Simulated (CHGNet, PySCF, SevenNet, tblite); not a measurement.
## How well does each level of theory give the cohesive energy of zinc-blende BP?

Reference value: 5.14 eV/atom (measured, static lattice: zero-point vibration energy added, sources range from 5.14 to 5.20; as tabulated in Mejia-Rodriguez and Trickey (2018), arXiv:1807.09216).

```
level (code)           value (eV/atom)  cell (Å³/atom)  error (eV/atom)
---------------------  ---------------  --------------  ---------------
GFN2-xTB (tblite)                 6.18           11.90            +1.04
CHGNet 0.3.0 (CHGNet)             4.72           11.71            -0.42
SevenNet-0 (SevenNet)             5.26           11.64            +0.12
Hartree–Fock (PySCF)        3.40 ± 0.1           11.98            -1.74
MP2 (PySCF)                 5.64 ± 0.1           11.31            +0.50
```

Leaving aside GFN2-xTB, CHGNet 0.3.0, SevenNet-0, which can be fitted to such values or carry a doubt: Of these levels MP2 (+0.50 eV/atom) comes nearest. Farthest off: Hartree–Fock (-1.74 eV/atom). Neither of these two lands within 0.3 eV/atom.

A ± on a computed value is a rough bar: the spread of its extrapolation, a floor set from checks against published values, or a statistical error. GFN2-xTB: the free atoms are run in the same model without spin. GFN2-xTB: the method was fitted mainly to molecules. GFN2-xTB: the run uses a supercell at the zone centre in place of a k mesh. CHGNet 0.3.0, SevenNet-0: free atoms can lie outside what these potentials were trained on. CHGNet 0.3.0: the energies of CHGNet 0.3.0 hold corrections fitted to measured formation enthalpies. Each level is taken at its own relaxed cell.

Machine-learned potentials (CHGNet 0.3.0, SevenNet-0) are trained on DFT data, which may include these solids.

Differences are worked out from the printed values.
